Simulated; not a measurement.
**AlBH₂ (singlet): the correlation ladder at distance B1–H3 = 2.230 Å, cc-pVDZ**

How much of the correlation energy of AlBH₂ (singlet) does each wave-function method recover here?

The runs use an electronic-structure code, Gaussian basis; cc-pVDZ, core rule «outside noble gas», up to 6 orbitals frozen.

The runs, in order: UHF; CCSD(T) on RHF; CCSD(T) on UHF; BCCD(T) on RHF; CISD; CCSDT(Q) on RHF; CCSDT(Q) on UHF; CASSCF and MRCISD+Q, 2 electrons in 2 orbitals; CASSCF and NEVPT2, 2 electrons in 2 orbitals; CASSCF and MRCISD+Q, 8 electrons in 10 orbitals; CASSCF and NEVPT2, 8 electrons in 10 orbitals.

12 further runs of the same task are left out: 7 that didn't finish, 5 set aside as unsound or not needed.

## 1. The system

The geometry derives from a PBE0/def2-TZVP stationary point (not a proven minimum). One bond is set to the value named and the two fragments are kept rigid.

4 atoms, charge 0, spin multiplicity 1.

Atoms are counted from 1 here; the program's logs count them from 0.

Bond lengths: B1–Al2 2.240 Å, B1–H4 1.206 Å. Angles: Al2–B1–H4 123.6°.

In the tables R marks a restricted determinant and U an unrestricted one; 'pair' is the active space of 2 electrons in 2 orbitals; 'valence' is the active space of 8 electrons in 10 orbitals; energies count from the table's Hartree-Fock row.

## 2. UHF

File in.yaml:

```yaml
crystal:
  periodic: [false, false, false]
  atoms:
    - {symbol: B, position_ang: [0.000000, -0.021607, 1.470453]}
    - {symbol: Al, position_ang: [0.000000, -0.021607, -0.769998]}
    - {symbol: H, position_ang: [0.000000, 1.836720, 2.703142]}
    - {symbol: H, position_ang: [0.000000, -1.026587, 2.137089]}
basis:
  gaussian: {orbitals: cc-pVDZ}
magnetization: {spin_polarized: true, initial_magnetization: 0}
hamiltonian: {xc: hf}
output: {orbitals: {seedname: orbitals}}
```

Run with:

```bash
> dft run in.yaml --threads 1 --pin off --events-out ev --progress --plain --max-ram 2393MiB
```

What it wrote:

```text
Functional definition: HF
  name "HF"
  cite "Fock, Z. Phys. 61, 126 (1930) doi:10.1007/BF01340294"
  parent pbe
  exchange = exact_x
  correlation = 0
402 factors; integrals over basis functions are off by at most 1.5e-3 eV
mean field evaluation 1: about -7279.2188 eV, gradient 8.6e0 eV
mean field evaluation 2: about -7279.2327 eV, gradient 8.6e0 eV
mean field evaluation 4: about -7280.6051 eV, gradient 1.2e0 eV
mean field evaluation 8: about -7280.6540 eV, gradient 4.8e-2 eV
mean field evaluation 16: about -7280.7117 eV, gradient 3.7e-1 eV
mean field evaluation 32: about -7281.1963 eV, gradient 5.2e-1 eV
mean field evaluation 64: about -7281.1738 eV, gradient 7.5e-1 eV
mean field evaluation 96: about -7280.8005 eV, gradient 5.2e-1 eV
mean field evaluation 128: about -7281.1930 eV, gradient 2.5e-1 eV
mean field evaluation 160: about -7281.1770 eV, gradient 5.8e-2 eV
mean field evaluation 192: about -7279.7277 eV, gradient 3.8e0 eV
mean field evaluation 224: about -7276.5247 eV, gradient 7.5e0 eV
mean field evaluation 256: about -7273.6224 eV, gradient 1.3e1 eV
mean field evaluation 288: about -7280.1321 eV, gradient 1.1e0 eV
mean field -7281.21718420 eV, -267.5797961331 hartree, gradient 1.4e-5 eV, S^2 1.121201; 9 other end points of the search recorded, 0 dependent functions left out
reference -7281.21718420 eV, -267.5797961331 hartree; 10, 10 occupied and 32, 32 virtual orbitals, 402 factors
Total energy: -7281.21718420 eV, -267.5797961331 hartree
```

Wall time 1.3 s (1 thread of Arm Neoverse V1, shared host).

From the report: ⟨S²⟩ of the determinant 1.121 (pure singlet: 0.00). The determinant is far from a pure spin state, so its energy mixes those of several spin states (harmless only where they are near-degenerate, as at dissociation).

The unrestricted solution breaks the spin symmetry, so the restricted determinant is unstable here.

## 3. CCSD(T) on RHF

Edit in.yaml of step 2 so:

```diff
@@ -9,4 +9,3 @@
   gaussian: {orbitals: cc-pVDZ}
-magnetization: {spin_polarized: true, initial_magnetization: 0}
-hamiltonian: {xc: hf}
-output: {orbitals: {seedname: orbitals}}
+magnetization: {spin_polarized: false}
+correlation: {method: ccsd_t, electrons: outside_noble_gas}
```

Launched as before.

What it wrote, shortened:

```text
Functional definition: HF
  name "HF"
  cite "Fock, Z. Phys. 61, 126 (1930) doi:10.1007/BF01340294"
  parent pbe
[...]
402 factors; integrals over basis functions are off by at most 1.5e-3 eV
[...]
mean field -7280.65406534 eV, -267.5591018967 hartree, gradient 2.1e-6 eV, S^2 0.000000; 3 other end points of the search recorded, 0 dependent functions left out; unrestricted orbitals would lower it
determinant -7280.65406534 eV, -267.5591018967 hartree, with singles and doubles -7285.52611814 eV, -267.7381465348 hartree
determinant -7276.70049043 eV, -267.4138106986 hartree, with singles and doubles -7282.59722983 eV, -267.6305118747 hartree
6 core orbitals not correlated: weight in the atoms' cores, before any rotation towards them, 1.000 or more for the frozen orbitals, at most 0.000 for the correlated occupied ones
reference -7280.65406534 eV, -267.5591018967 hartree; 4, 4 occupied and 32, 32 virtual orbitals, 402 factors
second order -3.56031626 eV of doubles, -0.00000000 eV of singles
cycle   1  -4.87217578 eV  change   -1.2e-4 eV  update   1.8e-3
[...]
cycle   9  -4.87278296 eV  change    1.6e-6 eV  update   3.0e-6
perturbative correction -0.18122035 eV, -0.0066597249 hartree
Total energy: -7285.70806865 eV, -267.7448330926 hartree
```

Run time: 0.69 s. Hardware: 1 thread of Arm Neoverse V1, shared host.

From the report: correlation -5.0540 eV; T1 0.032; largest double amplitude 0.11.

## 4. CCSD(T) on UHF

Edit in.yaml of step 3 so:

```diff
@@ -9,3 +9,3 @@
   gaussian: {orbitals: cc-pVDZ}
-magnetization: {spin_polarized: false}
+magnetization: {spin_polarized: true, initial_magnetization: 0}
 correlation: {method: ccsd_t, electrons: outside_noble_gas}
```

Same command.

What it wrote, shortened:

```text
Functional definition: HF
  name "HF"
  cite "Fock, Z. Phys. 61, 126 (1930) doi:10.1007/BF01340294"
  parent pbe
[...]
402 factors; integrals over basis functions are off by at most 1.5e-3 eV
[...]
mean field -7281.21718420 eV, -267.5797961331 hartree, gradient 2.3e-6 eV, S^2 1.121204; 25 other end points of the search recorded, 0 dependent functions left out
determinant -7281.21718420 eV, -267.5797961331 hartree, with singles and doubles -7285.36614741 eV, -267.7322677186 hartree
determinant -7280.74624652 eV, -267.5624894926 hartree, with singles and doubles -7284.60640453 eV, -267.7043476828 hartree
determinant -7280.09803462 eV, -267.5386681447 hartree, with singles and doubles -7284.28634018 eV, -267.6925855350 hartree
determinant -7279.41750869 eV, -267.5136592780 hartree, with singles and doubles -7283.35263864 eV, -267.6582726364 hartree
[...]
determinant -7281.17434626 eV, -267.5782218678 hartree, with singles and doubles -7285.38736527 eV, -267.7330474606 hartree
determinant -7281.21718420 eV, -267.5797961331 hartree, with singles and doubles -7285.47293509 eV, -267.7361920938 hartree
determinant -7281.17434626 eV, -267.5782218678 hartree, with singles and doubles -7285.46914884 eV, -267.7360529514 hartree
determinant -7280.65406534 eV, -267.5591018967 hartree, with singles and doubles -7285.52635220 eV, -267.7381551363 hartree
6 core orbitals not correlated: weight in the atoms' cores, before any rotation towards them, 1.000 or more for the frozen orbitals, at most 0.000 for the correlated occupied ones
reference -7281.21718420 eV, -267.5797961331 hartree; 4, 4 occupied and 32, 32 virtual orbitals, 402 factors
second order -2.70875807 eV of doubles, -0.00000000 eV of singles
cycle   1  -4.25575372 eV  change   -2.8e-6 eV  update   5.4e-6
perturbative correction -0.17947157 eV, -0.0065954587 hartree
Total energy: -7285.65240949 eV, -267.7427876562 hartree
```

Wall time 8 s (1 thread of Arm Neoverse V1, shared host).

From the report: ⟨S²⟩ of the determinant 1.121 (pure singlet: 0.00); correlation -4.4352 eV; T1 0.143; largest double amplitude 0.11. The determinant is far from a pure spin state, so its energy mixes those of several spin states (harmless only where they are near-degenerate, as at dissociation).

## 5. BCCD(T) on RHF

Edit in.yaml of step 4 so:

```diff
@@ -9,3 +9,3 @@
   gaussian: {orbitals: cc-pVDZ}
-magnetization: {spin_polarized: true, initial_magnetization: 0}
-correlation: {method: ccsd_t, electrons: outside_noble_gas}
+magnetization: {spin_polarized: false}
+correlation: {method: bccd_t, electrons: outside_noble_gas}
```

The command is unchanged.

What it wrote, shortened:

```text
Functional definition: HF
  name "HF"
  cite "Fock, Z. Phys. 61, 126 (1930) doi:10.1007/BF01340294"
  parent pbe
[...]
402 factors; integrals over basis functions are off by at most 1.5e-3 eV
[...]
mean field -7280.65406534 eV, -267.5591018967 hartree, gradient 2.1e-6 eV, S^2 0.000000; 3 other end points of the search recorded, 0 dependent functions left out; unrestricted orbitals would lower it
determinant -7280.65406534 eV, -267.5591018967 hartree, with singles and doubles -7285.52611814 eV, -267.7381465348 hartree
determinant -7276.70049043 eV, -267.4138106986 hartree, with singles and doubles -7282.59722983 eV, -267.6305118747 hartree
6 core orbitals not correlated: weight in the atoms' cores, before any rotation towards them, 1.000 or more for the frozen orbitals, at most 0.000 for the correlated occupied ones
reference -7280.65406534 eV, -267.5591018967 hartree; 4, 4 occupied and 32, 32 virtual orbitals, 402 factors
second order -3.56031626 eV of doubles, -0.00000000 eV of singles
cycle   1  -4.86834214 eV  change    3.7e-3 eV  update   2.4e-2
[...]
cycle  10  -4.86330291 eV  change   -2.0e-6 eV  update   7.6e-6
perturbative correction -0.18762053 eV, -0.0068949273 hartree
Total energy: -7285.70498878 eV, -267.7447199094 hartree
```

Run time: 0.81 s. Hardware: 1 thread of Arm Neoverse V1, shared host.

From the report: correlation -5.0509 eV; largest double amplitude 0.11.

## 6. CISD

Edit in.yaml of step 5 so:

```diff
@@ -9,3 +9,2 @@
   gaussian: {orbitals: cc-pVDZ}
-magnetization: {spin_polarized: false}
-correlation: {method: bccd_t, electrons: outside_noble_gas}
+correlation: {active_space: {ras: {orbitals: [4, 0, 32], electrons: 8, max_holes: 2, max_particles: 2}, fixed_orbitals: true}}
```

The command is unchanged.

What it wrote:

```text
Functional definition: HF
  name "HF"
  cite "Fock, Z. Phys. 61, 126 (1930) doi:10.1007/BF01340294"
  parent pbe
  exchange = exact_x
  correlation = 0
402 factors; integrals over basis functions are off by at most 1.5e-3 eV
mean field evaluation 1: about -7279.2322 eV, gradient 1.2e1 eV
mean field evaluation 2: about -7279.2326 eV, gradient 1.2e1 eV
mean field evaluation 4: about -7280.6071 eV, gradient 1.7e0 eV
mean field evaluation 8: about -7280.6541 eV, gradient 1.4e-3 eV
mean field evaluation 16: about -7276.6923 eV, gradient 7.9e-1 eV
mean field evaluation 32: about -7276.7023 eV, gradient 1.7e-2 eV
mean field -7280.65406534 eV, -267.5591018967 hartree, gradient 2.1e-6 eV, S^2 0.000000; 3 other end points of the search recorded, 0 dependent functions left out
reference -7280.65406534 eV, -267.5591018967 hartree; 10, 10 occupied and 32, 32 virtual orbitals, 402 factors
state -7285.03532410 eV, -267.7201101864 hartree
Total energy: -7285.03532410 eV, -267.7201101864 hartree
```

Wall time 0.69 s (1 thread of Arm Neoverse V1, shared host).

From the report: 12,833 determinants.

## 7. CCSDT(Q) on RHF

Edit in.yaml of step 6 so:

```diff
@@ -9,2 +9,3 @@
   gaussian: {orbitals: cc-pVDZ}
-correlation: {active_space: {ras: {orbitals: [4, 0, 32], electrons: 8, max_holes: 2, max_particles: 2}, fixed_orbitals: true}}
+magnetization: {spin_polarized: false}
+correlation: {method: ccsdt_q, electrons: outside_noble_gas}
```

Launched as before.

What it wrote, shortened:

```text
Functional definition: HF
  name "HF"
  cite "Fock, Z. Phys. 61, 126 (1930) doi:10.1007/BF01340294"
  parent pbe
[...]
769 factors; integrals over basis functions are off by at most 1.7e-7 eV
[...]
mean field -7280.65407053 eV, -267.5591020874 hartree, gradient 2.1e-6 eV, S^2 0.000000; 3 other end points of the search recorded, 0 dependent functions left out; unrestricted orbitals would lower it
determinant -7280.65407053 eV, -267.5591020874 hartree, with singles and doubles -7285.52613635 eV, -267.7381472037 hartree
determinant -7276.70050896 eV, -267.4138113797 hartree, with singles and doubles -7282.59727638 eV, -267.6305135851 hartree
6 core orbitals not correlated: weight in the atoms' cores, before any rotation towards them, 1.000 or more for the frozen orbitals, at most 0.000 for the correlated occupied ones
reference -7280.65407053 eV, -267.5591020874 hartree; 4, 4 occupied and 32, 32 virtual orbitals, 769 factors
second order -3.56037584 eV of doubles, -0.00000000 eV of singles
cycle   1  -4.32875218 eV  change   -7.7e-1 eV  update   1.1e-1
[...]
cycle  22  -5.09443048 eV  change    6.9e-7 eV  update   7.1e-7
perturbative correction -0.01009762 eV, -0.0003710808 hartree
Total energy: -7285.75859863 eV, -267.7466900352 hartree
```

Wall time 3.4 s (1 thread of Arm Neoverse V1, shared host).

From the report: correlation -5.1045 eV; T1 0.032; largest double amplitude 0.12.

(Part 1 of 2 ends here.)
